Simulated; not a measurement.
MgS (rock salt, Fm-3m) is relaxed with r²SCAN (plane waves, PAW). What lattice parameters of the conventional cell result?

a = 5.203 Å.

Is it a metal or does it have a gap at this level?

A gap of 3.46 eV, indirect.

Measured, for comparison: a (Å) 5.188 [static lattice; 0 K; as given in Tamar Goldzak, Xiao Wang, Hong-Zhou Ye et al., The Journal of Chemical Physics (2022), arXiv:2208.04865] against 5.203. The calculation is for a static lattice.

The cell was relaxed with r²SCAN under the symmetry of its start.

Potentials: the later of the program's two PAW sets.
